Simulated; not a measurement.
## Data sheet: MgTe (DFT)

MgTe:
```xyz
2
Lattice="0.0000 3.1843 3.1843 3.1843 0.0000 3.1843 3.1843 3.1843 0.0000" Properties=species:S:1:pos:R:3 pbc="T T T"
Mg     0.0000     0.0000     0.0000
Te     1.5921     1.5921     1.5921
```

Space group F-43m (No. 216), zinc blende; conventional cell a = b = c = 6.3685 Å, α = β = γ = 90.00°.

Method: plane-wave PAW LDA. The cell and atoms are relaxed at this level. Other levels are named where they apply.

### Cell and energy

```json
{
  "volume_per_atom": "32.29 Å³",
  "density": "3.91 g/cm³",
  "Formation energy from the elements (no fitted shifts)": "-0.84 eV/atom"
}
```

### Electronic structure

```json
{
 "band_gap": "2.38 eV (direct)",
 "valence_band_maximum": "at Γ",
 "conduction_band_minimum": "at Γ",
 "electron_effective_mass": "0.16 mₑ (isotropic)",
 "Hole effective mass, band 1 of 3 at the edge": "0.85 along [100], 8.5 along [110], 2.1 along [111] (mₑ)",
 "Hole effective mass, band 2 of 3 at the edge": "0.85 along [100], 0.85 along [110], 2.1 along [111] (mₑ)",
 "Hole effective mass, band 3 of 3 at the edge": "0.19 along [100], 0.16 along [110], 0.15 along [111] (mₑ)"
}
```

### Mechanics

```json
{
  "Bulk modulus (Birch–Murnaghan fit)": "38.7 GPa",
  "Pressure derivative B′": "4.2",
  "Elastic constants (relaxed ions, GPa)": "C11 = 48.4, C12 = 33.9, C44 = 17.4",
  "mechanical_stability": "stable (all eigenvalues of C positive)",
  "hill_bulk_and_shear_moduli": "38.7 and 12.2 GPa",
  "Young's modulus": "33.2 GPa",
  "Poisson's ratio": "0.36",
  "debye_temperature_from_the_elastic_constants": "186 K",
  "Piezoelectric stress constants (proper, relaxed ions, C/m²)": "e14 = e25 = e36 = 0.15"
}
```

### Phonons

```json
{
  "Highest zone-centre frequency (without LO–TO term)": "7.34 THz",
  "zone_centre_stability": "no imaginary mode at Γ"
}
```

Measured values beside these (the calculation is for a static lattice, so differences also hold thermal and zero-point effects unless the basis says static lattice):

```tsv
quantity	measured	LDA	basis and source
gap (eV)	3.67	2.38 (no spin–orbit coupling)	0 K or low temperature; 2 K; as given in arXiv:1206.3780
```

The LDA relaxation kept the symmetry of its start. Signs of piezoelectric constants follow the polarity of the cell as given. The references are the lowest solids computed at this level, not always the standard phases. Scalar-relativistic: spin–orbit coupling is off unless named, which matters more the heavier the elements.

Potentials: the later of the program's two PAW sets.
